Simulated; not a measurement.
For rock-salt SrO, PBEsol (PAW) gives:

| Quantity | Result |
|---|---|
| elastic constant C11 | 184 GPa |
| elastic constant C44 | 54.8 GPa |
| polycrystal shear modulus | 59.5 GPa |

Question: What does LC-ωPBE (plane waves, PAW) give for the same quantities?

Answer: 
- elastic constant C11: 184 GPa (hardly moves)
- elastic constant C44: 57.2 GPa (increases by 4.4 %)
- Voigt–Reuss–Hill shear modulus: 60.9 GPa (grows by 2.4 %)

For comparison: elastic constant C11 175 GPa (measured, temperature not stated, not corrected to a static lattice; as tabulated in Oses et al. (2018), arXiv:1811.08464); elastic constant C44 55.9 GPa (measured, temperature not stated, no zero-point or thermal correction; as tabulated in Oses et al. (2018), arXiv:1811.08464).

Changes are worked out from the printed values.

Unless a cell is named, each level is at its own relaxed cell (PBEsol 16.80, LC-ωPBE 17.10 Å³/atom).

The program's density-functional and Hartree–Fock values are scalar-relativistic unless marked +SOC, with PAW data made under PBE.
